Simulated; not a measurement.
**Question.** Au (fcc (Cu type), Fm-3m) is relaxed with plane-wave PAW LDA. What lattice parameters of the conventional cell result?

**Answer.** a = 4.046 Å.

Measured, for comparison: a (Å) 4.062 [static lattice; 0 K; as given in Daniel Mejia-Rodriguez, S. B. Trickey, Physical review. B. (2018), arXiv:1807.09216] against 4.046. The calculation is for a static lattice.

The LDA relaxation kept the symmetry of its start. Spin–orbit coupling is left out wherever it is not named.

Potentials: the earlier of the program's two PAW sets. The files were generated under PBE; for other functionals the program regenerates the frozen cores, and for LDA and PBEsol the local potential too.
